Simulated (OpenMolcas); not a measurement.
**PBE/def2-TZVPPD run of HBS (hydrogen boron sulfide)**

We compute energy and forces of HBS (hydrogen boron sulfide). 

The calculation is run with OpenMolcas 26.06.

**Measured values to compare with.**

NIST CCCBDB quotes, for the gas: dipole moment 1.3 D.

The results are compared with them further down.

### 1 Starting point

The species is HBS (3 atoms), meant as a singlet with charge 0. As SMILES, `B=S`. The coordinates come from a PBE0-D4/def2-TZVP relaxation.

Bond lengths: B1–S2 1.598 Å, B1–H3 1.175 Å. Angles: S2–B1–H3 180.0°.

### 2 Energy and gradient at PBE/def2-TZVPPD

Input file run.inp:

```
&GATEWAY
 BasLib=$CurrDir
 BasisSet
 B.def2-TZVPPD....
 B1 -0.038660 -0.014560 0.134750 angstrom
 End of Basis
 BasisSet
 S.def2-TZVPPD....
 S2 0.399170 0.147640 -1.393290 angstrom
 End of Basis
 BasisSet
 H.def2-TZVPPD....
 H3 -0.360510 -0.133080 1.258530 angstrom
 End of Basis

&SEWARD
 GridInput
 Grid=UltraFine
 End of Grid

&SCF
 KSDFT=PBE
 Thresholds=1e-10 1e-07 1e-07 1e-05
 PrOrbitals=1 2

&ALASKA
```

The basis set def2-TZVPPD is read from a file made from the Basis Set Exchange's data (not shown).

Command:

```bash
$ export MOLCAS_MEM=1860
$ pymolcas run.inp > run.log
```

Log:

```text
--- Start Module: gateway ---

                                              &GATEWAY

                       available to each process: 1.9 GB of memory, 1 thread

 Basis Set     1 Label: B.DEF2-TZVPPD....
 Basis set is read from library:.
 basistype.tbl is not found

 Basis Set     2 Label: S.DEF2-TZVPPD....
 Basis set is read from library:.
 basistype.tbl is not found

 Basis Set     3 Label: H.DEF2-TZVPPD....
 Basis set is read from library:.
 basistype.tbl is not found

++    Symmetry information:
      ---------------------

                    Character Table for C1

                             E
                    a        1  x, y, xy, Rz, z, xz, Ry, yz, Rx, I
--

++    Basis set information:
      ----------------------

      Basis set label: B.DEF2-TZVPPD.........

      Electronic valence basis set:
      ------------------
      Associated Effective Charge   5.000000 au
      Associated Actual Charge      5.000000 au
      Nuclear Model: Point charge

      Shell  nPrim  nBasis  Cartesian Spherical Contaminant
         s      12       6        X
         p       6       3        X
         d       3       3                 X
         f       1       1                 X

      Basis set label: S.DEF2-TZVPPD.........

      Electronic valence basis set:
      ------------------
      Associated Effective Charge  16.000000 au
      Associated Actual Charge     16.000000 au
      Nuclear Model: Point charge

      Shell  nPrim  nBasis  Cartesian Spherical Contaminant
         s      15       6        X
         p      10       6        X
         d       4       4                 X
         f       1       1                 X

      Basis set label: H.DEF2-TZVPPD.........

      Electronic valence basis set:
      ------------------
      Associated Effective Charge   1.000000 au
      Associated Actual Charge      1.000000 au
      Nuclear Model: Point charge

      Shell  nPrim  nBasis  Cartesian Spherical Contaminant
         s       5       3        X
         p       3       3        X
         d       1       1                 X
--

++    Molecular structure info:
      -------------------------

                    ************************************************
                    **** Cartesian Coordinates / bohr, angstrom ****
                    ************************************************

     Center  Label                x              y              z                     x              y              z
        1      B1              -0.073057      -0.027514       0.254641             -0.038660      -0.014560       0.134750
        2      S2               0.754322       0.278999      -2.632937              0.399170       0.147640      -1.393290
        3      H3              -0.681265      -0.251485       2.378277             -0.360510      -0.133080       1.258530

                    ***************************************
                    *    InterNuclear Distances / bohr    *
                    ***************************************

               1 B1            2 S2            3 H3
    1 B1       0.000000
    2 S2       3.019372        0.000000
    3 H3       2.220340        5.239712        0.000000

                    *******************************************
                    *    InterNuclear Distances / angstrom    *
                    *******************************************

               1 B1            2 S2            3 H3
    1 B1       0.000000
    2 S2       1.597783        0.000000
    3 H3       1.174954        2.772736        0.000000
--

            Nuclear Potential Energy             31.80108482 au

--- Stop Module: gateway /rc=_RC_ALL_IS_WELL_ ---

--- Start Module: seward ---

                                              &SEWARD

                       available to each process: 1.9 GB of memory, 1 thread

               SEWARD will generate:
                  Multipole Moment integrals up to order  2
                  Kinetic Energy integrals
                  Nuclear Attraction integrals (point charge)
                  One-Electron Hamiltonian integrals
                  Velocity integrals
                  Orbital angular momentum around (  0.5144   0.1901  -1.7954 )
                  Velocity quadrupole around (  0.5144   0.1901  -1.7954 )
                  Two-Electron Repulsion integrals

                   Integrals are discarded if absolute value <: 1.00E-14
                   Integral cutoff threshold is set to       <: 1.00E-16

            Nuclear Potential Energy             31.80108482 au

      Basis set specifications :
      Symmetry species         a
      Basis functions          105

--- Stop Module: seward /rc=_RC_ALL_IS_WELL_ ---
--- Module seward spent 3 seconds ---

--- Start Module: scf ---

                                                &SCF

                       available to each process: 1.9 GB of memory, 1 thread

 ###############################################################################
 ###     Minimized-density-differences option turned off!                    ###
 ###############################################################################
++    Input section:
      --------------

      Header of the integral files:

[... 8 lines left out ...]
      Nuclear repulsion energy =   31.80108482
[... 66 lines left out ...]
++ Convergence information
                                   PBE        iterations: Energy and convergence statistics
[... 19 lines left out ...]
       Convergence after  15 Iterations
[... 3 lines left out ...]
 *                                             SCF/KS-DFT Program, Final results                                             *
 *                                                       Final Results                                                       *
[... 45 lines left out ...]
  Index Energy  Occupation Coefficients ...

    1  -88.0459    2.0000         38 S2     1s     ( 0.999),

    2   -7.6750    2.0000         40 S2     1s     ( 0.807),
[... 20 lines of this table left out ...]
   12   -0.0797    0.0000         10 B1     2py    ( 0.365),    11 B1     2py    ( 0.361),    12 B1     2py    ( 0.261),    53 S2     2py    (-0.304),
                                  54 S2     2py    (-0.255),

   13   -0.0797    0.0000          7 B1     2px    ( 0.355),     8 B1     2px    ( 0.351),     9 B1     2px    ( 0.253),    47 S2     2px    (-0.296),
                                  48 S2     2px    (-0.248),

   14   -0.0051    0.0000          6 B1     1s     (-2.809),    43 S2     1s     ( 1.702),

   15    0.0128    0.0000          6 B1     1s     (-1.773),    43 S2     1s     ( 1.700),
[... 21 lines of this table left out ...]
   26    0.1874    0.0000         12 B1     2py    (-2.087),    21 B1     3d1-   ( 1.413),    54 S2     2py    ( 1.230),    55 S2     2py    ( 1.442),
                                  69 S2     3d1-   ( 1.400),

   27    0.1874    0.0000          9 B1     2px    (-2.027),    27 B1     3d1+   ( 1.289),    48 S2     2px    ( 1.195),    49 S2     2px    ( 1.401),
                                  77 S2     3d1+   ( 1.276),

   28    0.1888    0.0000         18 B1     3d2-   (-1.083),    65 S2     3d2-   ( 1.083),

   29    0.1888    0.0000         30 B1     3d2+   (-1.082),    81 S2     3d2+   ( 1.083),
[... 5 lines of this table left out ...]
   32    0.2022    0.0000          5 B1     1s     (-5.158),    15 B1     2pz    ( 2.627),    42 S2     1s     ( 3.368),    43 S2     1s     ( 5.091),
                                  91 H3     1s     ( 2.670),

   33    0.2910    0.0000          4 B1     1s     (-4.747),     5 B1     1s     (-4.364),    15 B1     2pz    ( 5.431),    43 S2     1s     ( 7.913),

   34    0.3143    0.0000          5 B1     1s     (-3.593),    15 B1     2pz    ( 5.631),    43 S2     1s     ( 3.731),
[... 9 lines of this table left out ...]
   39    0.4140    0.0000         29 B1     3d2+   ( 0.637),    80 S2     3d2+   ( 0.575),    81 S2     3d2+   (-0.748),

--

++    Molecular charges:
      ------------------

      Mulliken charges per centre and basis function type
      ---------------------------------------------------

                B1      S2      H3
      1s       2.9551  5.9587  0.8689
      2px      0.5083  3.4466  0.0105
      2pz      0.8140  3.3135  0.0190
[... 15 lines of this table left out ...]
      N-E      0.1453 -0.2373  0.0920

      Total electronic charge=   22.000000

      Total            charge=   -0.000000
--

++    Molecular properties:
      ---------------------

      Charge (e):
                      =   -0.0000
      Dipole Moment (debye):
      Origin of the operator (angstrom)=    0.2722    0.1006   -0.9501
                   X= -3.3714E-01               Y= -1.2481E-01               Z=  1.1767E+00           Total=  1.2304E+00
      Quadrupole Moment (debye*angstrom):
      Origin of the operator (angstrom)=    0.2722    0.1006   -0.9501
                  XX= -1.9507E+01              XY=  9.1799E-02              XZ= -8.6457E-01              YY= -1.9721E+01
                  YZ= -3.2038E-01              ZZ= -1.6737E+01
      In traceless form (debye*angstrom)
                  XX= -1.2779E+00              XY=  1.3770E-01              XZ= -1.2969E+00              YY= -1.5985E+00
                  YZ= -4.8056E-01              ZZ=  2.8765E+00
--

--- Stop Module: scf /rc=_RC_ALL_IS_WELL_ ---
--- Module scf spent 15 seconds ---

--- Start Module: alaska ---

                                              &ALASKA

                       available to each process: 1.9 GB of memory, 1 thread

                     Threshold for contributions to the gradient: 1.000E-07

                    ********************************************
                    * Symmetry Adapted Cartesian Displacements *
                    ********************************************

           Irreducible representation : a
           Basis function(s) of irrep: x, y, xy, Rz, z, xz, Ry, yz, Rx, I

 Basis Label        Type   Center Phase
   1   B1           x         1     1
   2   B1           y         1     1
   3   B1           z         1     1
   4   S2           x         2     1
   5   S2           y         2     1
   6   S2           z         2     1
   7   H3           x         3     1
   8   H3           y         3     1
   9   H3           z         3     1

                     No automatic utilization of translational and rotational invariance of the energy is employed.

 Rotational correction to the DFT gradient is turned off due to close-to-degeneracy problems!

 DFT contribution computed for a moving grid.

 Conventional ERI gradients!

 **************************************************
 *              Molecular gradients               *
 **************************************************

  Irreducible representation: a
 ------------------------------------------------------------------------------------------
                              X                       Y                       Z
 ------------------------------------------------------------------------------------------
  B1                2.02922705221997E-03    7.18958254899649E-04   -7.10567239804760E-03
  S2               -2.76403008226378E-03   -1.00940401632799E-03    9.65703577619514E-03
  H3                7.34803030043141E-04    2.90445761430613E-04   -2.55136337811290E-03
 ------------------------------------------------------------------------------------------

--- Stop Module: alaska /rc=_RC_ALL_IS_WELL_ ---
--- Module alaska spent 3 seconds ---

.##################.
.# Happy landing! #.
.##################.

    Timing: Wall=22.33 User=19.24 System=3.01
```

It took 23 s on 1 thread of Arm Neoverse V2, shared host; peak memory 0.6 GiB.

### 3 Summary of results

At PBE/def2-TZVPPD:

| quantity | value |
| --- | --- |
| total energy | -423.45574 Eh |
| dipole moment | 1.23 D |
| HOMO energy | -7.43 eV |
| LUMO energy | -2.17 eV |
| HOMO–LUMO gap | 5.26 eV |
| largest force on an atom | 0.519 eV/Å |

What this shows: Mulliken charges run from -0.24 on S2 to +0.15 on B1; in a basis this large or diffuse they mean little. The largest force is 0.52 eV/Å: the shape isn't a stationary point for this species at this level. The measured dipole moment is 1.30 D (NIST CCCBDB); the computed value is 0.07 D (5 %) too low.
